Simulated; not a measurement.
With PBE+D3(BJ) (plane waves, PAW), Ag in the fcc (Cu type) structure (Fm-3m) relaxes to a = 4.073 Å. Ag has 12 nearest neighbours from 2.88 Å (cuboctahedral).

Electronic character: metallic (no gap).

Measured, for comparison: a (Å) 4.062 [static lattice; 0 K; as given in Daniel Mejia-Rodriguez, S. B. Trickey, Physical review. B. (2018), arXiv:1807.09216] against 4.073. The calculation is for a static lattice.

Symmetry was held in the PBE+D3(BJ) relaxation. The run is not spin-polarised. The pairwise dispersion correction was not fitted to metals. Spin–orbit coupling is left out wherever it is not named.

Potentials: the later of the program's two PAW sets.
